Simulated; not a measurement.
With r²SCAN+D4 (plane waves, PAW), Na in the bcc (W type) structure (Im-3m) relaxes to a = 4.220 Å.

Electronic character: metallic (no gap).

Measured, for comparison: a (Å) 4.214 [static lattice; 0 K; as given in Daniel Mejia-Rodriguez, S. B. Trickey, Physical review. B. (2018), arXiv:1807.09216] against 4.220. The calculation is for a static lattice.

The cell was relaxed with r²SCAN+D4 under the symmetry of its start. The pairwise dispersion correction was not fitted to metals.

Potentials: the later of the program's two PAW sets.
